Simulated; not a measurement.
# NO+ (quintet): trial inputs and their diagnosis

3 inputs are run for NO+ (quintet) as typed; the log has to tell whether the result can be used and what must change.

Program: an electronic-structure code, Gaussian basis. Level of theory: the settings change from run to run. These are calculated values, not measurements.

9 further runs of the same task are left out: 2 that didn't finish, 7 set aside as unsound or not needed. Runs told in other sessions of the task aren't counted.

### 1 What is computed

The geometry is a PBE0/def2-TZVP stationary point (not a proven minimum) of the parent state, kept for this charge and spin.

2 atoms, charge 1, spin multiplicity 5.

Atoms are counted from 1 here; the program's logs count them from 0.

Bond lengths: N1–O2 1.268 Å.

### 2 Input 1

Contents of in.yaml:

```yaml
crystal:
  periodic: [false, false, false]
  atoms:
    - {symbol: N, position_ang: [0.000000, 0.000000, 0.000000]}
    - {symbol: O, position_ang: [0.000000, 0.000000, 1.267900]}
basis:
  gaussian: {orbitals: 6-31G}
total_charge: 1
magnetization: {spin_polarized: false, initial_magnetization: 4}
correlation: {active_space: {window: {electrons: 6, orbitals: 6}, states: [{multiplicity: 5, irrep: T2g, weights: [1]}]}}
scf: {lower_state_search: full}
```

On the command line:

```
$ dft run in.yaml --threads 1 --pin off --events-out ev --progress --plain --max-ram 2393MiB
```

What it wrote:

```text
Functional definition: HF
  name "HF"
  cite "Fock, Z. Phys. 61, 126 (1930) doi:10.1007/BF01340294"
  parent pbe
  exchange = exact_x
  correlation = 0
341 factors; integrals over basis functions are off by at most 2.6e-8 eV
mean field evaluation 1: about -3497.4490 eV, gradient 1.3e1 eV
mean field evaluation 2: about -3497.4732 eV, gradient 1.3e1 eV
mean field evaluation 4: about -3498.3683 eV, gradient 4.7e0 eV
mean field evaluation 8: about -3498.5274 eV, gradient 1.9e-1 eV
mean field evaluation 16: about -3498.3353 eV, gradient 2.4e0 eV
mean field evaluation 32: about -3484.8395 eV, gradient 4.3e1 eV
mean field evaluation 64: about -3461.5900 eV, gradient 8.6e1 eV
mean field evaluation 96: about -3498.3193 eV, gradient 9.5e-1 eV
mean field evaluation 128: about -3460.2896 eV, gradient 7.2e1 eV
mean field -3498.52775638 eV, -128.5685236596 hartree, gradient 2.7e-6 eV, S^2 6.000000; 11 other end points of the search recorded, 0 dependent functions left out
reference -3498.52775638 eV, -128.5685236596 hartree; 9, 5 occupied and 9, 13 virtual orbitals, 341 factors
Error: the irrep T2g is not accepted for these orbitals, which take A1, B1, B2, A2, or 1 to 4
```

Wall time 0.21 s (1 thread of Arm Neoverse V1, shared host).

Diagnosis: The run stopped with an error. The symmetry label isn't among those of the (sub)group in which the program labels its orbitals. Cure: name an irrep that the log lists.

### 3 Input 2

Contents of in.yaml:

```yaml
crystal:
  periodic: [false, false, false]
  atoms:
    - {symbol: N, position_ang: [0.000000, 0.000000, 0.000000]}
    - {symbol: O, position_ang: [0.000000, 0.000000, 1.267900]}
basis:
  gaussian: {orbitals: "6-31G*", point_charges: [{charge: -0.50, position_ang: [3.212, -0.820, 0.900]}]}
total_charge: 1
magnetization: {spin_polarized: false, initial_magnetization: 4}
correlation: {method: afqmc, electrons: all}
accuracy: high
output: {forces: true}
```

The command is unchanged.

What it wrote:

```text
Error: YAML parse error: error: line 10 column 23: unknown variant `afqmc`, expected one of mp2, rpa, ccsd, ccsd_t, bccd, bccd_t, ccsdt, ccsdt_q, ccsdt_q_b, ccsdtq, fci, sc_nevpt2, fic_nevpt4_sd, fic_mrcisd_q, fic_mrcisd_q_relaxed
  --> <input>:10:23
   |
 8 | total_charge: 1
 9 | magnetization: {spin_polarized: false, initial_magnetization: 4}
10 | correlation: {method: afqmc, electrons: all}
   |                       ^ unknown variant `afqmc`, expected one of mp2, rpa, ccsd, ccsd_t, bccd, bccd_t, ccsdt, ccsdt_q, ccsdt_q_b, ccsdtq, fci, sc_nevpt2, fic_nevpt4_sd, fic_mrcisd_q, fic_mrcisd_q_relaxed
11 | accuracy: high
12 | output: {forces: true}
   |
```

Run time: 0.03 s. Hardware: 1 thread of Arm Neoverse V1, shared host.

What is wrong: The run was refused. The method's name isn't one that the program knows. To mend it, name one from the list in the message.

### 4 Input 3

Contents of in.yaml:

```yaml
crystal:
  periodic: [false, false, false]
  atoms:
    - {symbol: N, position_ang: [0.000000, 0.000000, 0.000000]}
    - {symbol: O, position_ang: [0.000000, 0.000000, 1.267900]}
basis:
  gaussian: {orbitals: def2-SVPD, point_charges: [{charge: -0.50, position_ang: [2.571, -0.519, 0.780]}]}
total_charge: 1
magnetization: {spin_polarized: false, initial_magnetization: 4}
correlation: {method: fic_mrcisd_q, electrons: all, active_space: {window: {electrons: 6, orbitals: 6}, places: [1, 2]}}
accuracy: high
```

The command is unchanged.

What it wrote:

```text
Error: invalid value for `correlation.active_space`: name one of window, places and ras
```

Run time: 0.03 s. Hardware: 1 thread of Arm Neoverse V1, shared host.

Diagnosis: The run was refused. The active space is defined twice. To mend it, keep one definition.

### 5 Summary

```csv
input,level,ended,cause,time
1,"CASSCF(6,6)/6-31G",stopped by an error,the symmetry label isn't among those of the (sub)group in which the program labels its orbitals,0.21 s
2,'afqmc'/6-31G*,refused,the method's name isn't one that the program knows,0.03 s
3,"MRCISD+Q(6,6)/def2-SVPD",refused,the active space is defined twice,0.03 s
```

1 stopped by an error, 2 refused.
